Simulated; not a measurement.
**PH₂+ (singlet): one geometry, many settings at scale of all distances = 1.482**

Aim: run PH₂+ (singlet) at one geometry under a spread of methods and options, and see what each costs and gives.

Program: an electronic-structure code, Gaussian basis. Level of theory: the settings change from run to run. These are calculated values, not measurements.

17 further runs of the same task are left out: 12 that didn't finish, 5 set aside as unsound or not needed.

### 1 The geometry

The geometry derives from a PBE0/def2-TZVP stationary point (not a proven minimum). All distances are scaled together.

3 atoms, charge 1, spin multiplicity 1.

Atoms are counted from 1 here; the program's logs count them from 0.

No contacts short enough for the rule that draws bonds.

Coordinates:

```
P     0.0000   -0.0901    0.0000
H     0.0000    1.3850   -1.5199
H     0.0000    1.3850    1.5199
```

### 2 NEVPT4(SD)(4,2)/cc-pVDZ

Input file in.yaml:

```yaml
crystal:
  periodic: [false, false, false]
  atoms:
    - {symbol: P, position_ang: [0.000000, -0.090143, 0.000000]}
    - {symbol: H, position_ang: [0.000000, 1.385032, -1.519874]}
    - {symbol: H, position_ang: [0.000000, 1.385030, 1.519877]}
basis:
  gaussian: {orbitals: cc-pVDZ}
total_charge: 1
correlation: {method: fic_nevpt4_sd, electrons: outside_noble_gas, active_space: {window: {electrons: 4, orbitals: 2}}}
```

The run is started by

```bash
> dft run in.yaml --threads 1 --pin off --events-out ev --progress --plain --max-ram 2393MiB
```

The log of the run:

```text
Functional definition: HF
  name "HF"
  cite "Fock, Z. Phys. 61, 126 (1930) doi:10.1007/BF01340294"
  parent pbe
  exchange = exact_x
  correlation = 0
281 factors; integrals over basis functions are off by at most 8.9e-4 eV
mean field evaluation 1: about -9288.7451 eV, gradient 4.7e0 eV
mean field evaluation 2: about -9288.7449 eV, gradient 4.7e0 eV
mean field evaluation 4: about -9288.8722 eV, gradient 2.4e-1 eV
mean field evaluation 8: about -9288.8728 eV, gradient 4.8e-7 eV
mean field -9288.87282477 eV, -341.3597800862 hartree, gradient 2.4e-6 eV, S^2 0.000000; 0 other end points of the search recorded, 0 dependent functions left out; unrestricted orbitals would lower it
reference -9288.87282477 eV, -341.3597800862 hartree; 8, 8 occupied and 20, 20 virtual orbitals, 281 factors
state -9288.87282477 eV, -341.3597800862 hartree
state -9288.87282477 eV, -341.3597800862 hartree; corrected -9292.90551233 eV, -341.5079786206 hartree
WARN: 2 active orbitals are nearly empty or full. The corrections depend on them more than the energy does, and are more stable in an active space without them
Total energy: -9292.90551233 eV, -341.5079786206 hartree
```

It took 0.89 s on 1 thread of Intel Xeon at 2.50GHz, shared host.

From the report: 1 determinant; active occupations 2.00, 2.00. The report marks this result as in doubt.

### 3 CCSDT on RHF/aug-cc-pVDZ

Input file in.yaml:

```yaml
crystal:
  periodic: [false, false, false]
  atoms:
    - {symbol: P, position_ang: [0.000000, -0.090143, 0.000000]}
    - {symbol: H, position_ang: [0.000000, 1.385032, -1.519874]}
    - {symbol: H, position_ang: [0.000000, 1.385030, 1.519877]}
basis:
  gaussian: {orbitals: aug-cc-pVDZ}
total_charge: 1
magnetization: {spin_polarized: false}
correlation: {method: ccsdt, electrons: valence}
```

The command is unchanged.

The log of the run, cut to the lines that bear on the results:

```text
Functional definition: HF
  name "HF"
  cite "Fock, Z. Phys. 61, 126 (1930) doi:10.1007/BF01340294"
  parent pbe
[...]
784 factors; integrals over basis functions are off by at most 1.3e-7 eV
[...]
mean field -9288.98527584 eV, -341.3639125867 hartree, gradient 2.7e-6 eV, S^2 0.000000; 0 other end points of the search recorded, 0 dependent functions left out; unrestricted orbitals would lower it
5 core orbitals not correlated: weight in the atoms' cores, before any rotation towards them, 1.000 or more for the frozen orbitals, at most 0.000 for the correlated occupied ones
reference -9288.98527584 eV, -341.3639125867 hartree; 3, 3 occupied and 37, 37 virtual orbitals, 784 factors
second order -3.27661140 eV of doubles, -0.00000000 eV of singles
cycle   1  -3.93830016 eV  change   -6.6e-1 eV  update   1.0e-1
[...]
cycle  19  -4.68549646 eV  change    2.3e-7 eV  update   1.5e-7
Total energy: -9293.67077230 eV, -341.5361014059 hartree
```

It took 4.2 s on 1 thread of Intel Xeon at 2.50GHz, shared host.

From the report: correlation -4.6855 eV; T1 0.029; largest double amplitude 0.16.

### 4 CCSD(T) on UHF/6-31++G**

in.yaml: that of step 3 with these lines changed.

```diff
@@ -7,5 +7,6 @@
 basis:
-  gaussian: {orbitals: aug-cc-pVDZ}
+  gaussian: {orbitals: "6-31++G**"}
 total_charge: 1
-magnetization: {spin_polarized: false}
-correlation: {method: ccsdt, electrons: valence}
+magnetization: {spin_polarized: true, initial_magnetization: 0}
+correlation: {method: ccsd_t, electrons: outside_noble_gas, diis_vectors: 4}
+accuracy: high
```

The command is unchanged.

The log of the run, cut to the lines that bear on the results:

```text
Functional definition: HF
  name "HF"
  cite "Fock, Z. Phys. 61, 126 (1930) doi:10.1007/BF01340294"
  parent pbe
[...]
612 factors; integrals over basis functions are off by at most 4.1e-9 eV
[...]
mean field -9288.88049009 eV, -341.3600617814 hartree, gradient 2.4e-8 eV, S^2 1.219226; 27 other end points of the search recorded, 0 dependent functions left out
determinant -9288.88049009 eV, -341.3600617814 hartree, with singles and doubles -9292.14457015 eV, -341.4800145112 hartree
determinant -9288.85562081 eV, -341.3591478522 hartree, with singles and doubles -9292.28216422 eV, -341.4850710001 hartree
determinant -9288.74851635 eV, -341.3552118359 hartree, with singles and doubles -9291.36222169 eV, -341.4512637356 hartree
determinant -9288.68932969 eV, -341.3530367662 hartree, with singles and doubles -9292.30991196 eV, -341.4860907106 hartree
[...]
determinant -9288.38364877 eV, -341.3418031997 hartree, with singles and doubles -9291.30881723 eV, -341.4493011579 hartree
determinant -9288.24292142 eV, -341.3366315649 hartree, with singles and doubles -9291.35916049 eV, -341.4511512387 hartree
determinant -9286.38956001 eV, -341.2685217896 hartree, with singles and doubles -9288.88272769 eV, -341.3601440119 hartree
[...]
5 core orbitals not correlated: weight in the atoms' cores, before any rotation towards them, 1.000 or more for the frozen orbitals, at most 0.000 for the correlated occupied ones
reference -9288.68181393 eV, -341.3527605673 hartree; 3, 3 occupied and 27, 27 virtual orbitals, 612 factors
second order -1.84566213 eV of doubles, -0.00000000 eV of singles
cycle   1  -3.70584158 eV  change    8.4e-7 eV  update   5.6e-6
[...]
cycle  25  -3.70585194 eV  change  -2.2e-10 eV  update  7.7e-11
perturbative correction -0.19369289 eV, -0.0071180825 hartree
Total energy: -9292.58135877 eV, -341.4960661969 hartree
```

Wall time 21 s (1 thread of Intel Xeon at 2.50GHz, shared host).

From the report: ⟨S²⟩ of the determinant 0.960 (pure singlet: 0.00); correlation -3.8995 eV; T1 0.156; largest double amplitude 0.25. The determinant is far from a pure spin state, so its energy mixes those of several spin states (harmless only where they are near-degenerate, as at dissociation).

### 5 BCCD on UHF/cc-pVTZ-DK

in.yaml: that of step 4 with these lines changed.

```diff
@@ -7,6 +7,5 @@
 basis:
-  gaussian: {orbitals: "6-31++G**"}
+  gaussian: {orbitals: cc-pVTZ-DK}
 total_charge: 1
 magnetization: {spin_polarized: true, initial_magnetization: 0}
-correlation: {method: ccsd_t, electrons: outside_noble_gas, diis_vectors: 4}
-accuracy: high
+correlation: {method: bccd, electrons: outside_noble_gas}
```

Launched as before.

The log of the run, cut to the lines that bear on the results:

```text
Functional definition: HF
  name "HF"
  cite "Fock, Z. Phys. 61, 126 (1930) doi:10.1007/BF01340294"
  parent pbe
[...]
339 factors; integrals over basis functions are off by at most 9.0e-4 eV
[...]
mean field -9312.08287547 eV, -342.2127337170 hartree, gradient 2.8e-6 eV, S^2 1.285718; 27 other end points of the search recorded, 0 dependent functions left out
determinant -9312.08287547 eV, -342.2127337170 hartree, with singles and doubles -9316.00761978 eV, -342.3569654101 hartree
determinant -9312.02030700 eV, -342.2104343682 hartree, with singles and doubles -9316.24515091 eV, -342.3656945181 hartree
determinant -9311.99837008 eV, -342.2096282011 hartree, with singles and doubles -9315.29421345 eV, -342.3307482111 hartree
determinant -9311.92196658 eV, -342.2068204245 hartree, with singles and doubles -9316.22821551 eV, -342.3650721536 hartree
[...]
determinant -9312.02030700 eV, -342.2104343682 hartree, with singles and doubles -9316.24444219 eV, -342.3656684733 hartree
determinant -9311.92196658 eV, -342.2068204245 hartree, with singles and doubles -9316.29112120 eV, -342.3673838953 hartree
determinant -9311.89860253 eV, -342.2059618113 hartree, with singles and doubles -9316.29203502 eV, -342.3674174776 hartree
[...]
5 core orbitals not correlated: weight in the atoms' cores, before any rotation towards them, 1.000 or more for the frozen orbitals, at most 0.000 for the correlated occupied ones
reference -9311.89860253 eV, -342.2059618113 hartree; 3, 3 occupied and 54, 54 virtual orbitals, 339 factors
second order -2.51343865 eV of doubles, -0.00000000 eV of singles
cycle   1  -4.68705026 eV  change   -2.9e-1 eV  update   9.7e-2
[...]
cycle  15  -4.44485187 eV  change    4.1e-6 eV  update   2.3e-6
WARN: the results are in doubt because among natural orbitals full CI differs from the method by -0.080 eV
Total energy: -9316.34345440 eV, -342.3693071047 hartree
Relativity: scalar
In doubt: among natural orbitals full CI differs from the method by -0.080 eV
```

Run time: 31 s. Hardware: 1 thread of Intel Xeon at 2.50GHz, shared host.

From the report: ⟨S²⟩ of the determinant 0.951 (pure singlet: 0.00); correlation -4.4449 eV; largest double amplitude 0.14. The determinant is far from a pure spin state, so its energy mixes those of several spin states (harmless only where they are near-degenerate, as at dissociation). The program marks this result as in doubt; its last lines say why.

### 6 The runs in one table

Where basis and cores are those of an earlier FCI/cc-pVDZ run (-9293.4583 eV), and the state is the same kind, the miss against it is given. † marks a result that the program doubts.

```tsv
level	correlated	functions	energy (eV)	from FCI (meV)	time
NEVPT4(SD)(4,2)/cc-pVDZ †	outside noble gas	28	-9292.9055	552.8	0.89 s
CCSDT on RHF/aug-cc-pVDZ	valence	45	-9293.6708		4.2 s
CCSD(T) on UHF/6-31++G**	outside noble gas	35	-9292.5814		21 s
BCCD on UHF/cc-pVTZ-DK †	outside noble gas	62	-9316.3435		31 s
```

### 7 Outcome

| quantity | value |
| --- | --- |
| runs | 4 |
| quickest | NEVPT4(SD)(4,2)/cc-pVDZ †, 0.89 s |
| slowest | BCCD on UHF/cc-pVTZ-DK †, 31 s |

What this shows: Total energies in different bases, with other cores or another treatment of relativity can't be set against each other. BCCD on UHF/cc-pVTZ-DK † took 35 times as long as NEVPT4(SD)(4,2)/cc-pVDZ †; the jobs differ in more than the method.
